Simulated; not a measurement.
Mg2Sn:
```xyz
3
Lattice="0.0000 3.4082 3.4082 3.4082 0.0000 3.4082 3.4082 3.4082 0.0000" Properties=species:S:1:pos:R:3 pbc="T T T"
Mg     1.7041     1.7041     1.7041
Mg     5.1124     5.1124     5.1124
Sn     0.0000     0.0000     0.0000
```

Relaxed with PBE. Special points in fractions of this cell's reciprocal vectors: Γ (0.000, 0.000, 0.000); X (0.500, 0.000, 0.500); U (0.625, 0.250, 0.625); K (0.375, 0.375, 0.750); L (0.500, 0.500, 0.500); W (0.500, 0.250, 0.750).

Question: List the band energies nearest the Fermi level at these points for PBE (plane waves, PAW).

Answer: In eV from the Fermi level; about four levels below and three above (degenerate sets whole), none deeper than 8.9 eV; points with the same levels are listed once.

```csv
k,below,above
Γ,–,0.05 0.05 0.05
X,-4.48 -2.01 -2.01 -0.14,0.23 7.15 7.15
U,-7.26 -4.08 -3.43 -1.70,0.41 2.61 5.27
L,-7.72 -4.68 -0.77 -0.77,0.62 2.25 2.25
W,-7.20 -3.68 -3.68 -2.59,2.69 2.95 2.95
```

Space group Fm-3m (fluorite or antifluorite type). Symmetry was held in the PBE relaxation. The measured gap is 0.36 eV (indirect, Γ–X; temperature not stated; as given in Byungki Ryu, Sungjin Park, Eun-Ae Choi et al., Journal of the Korean Physical Society (2019), arXiv:1905.06140), which this level misses. Spin–orbit coupling is left out wherever it is not named.

Potentials: the later of the program's two PAW sets.
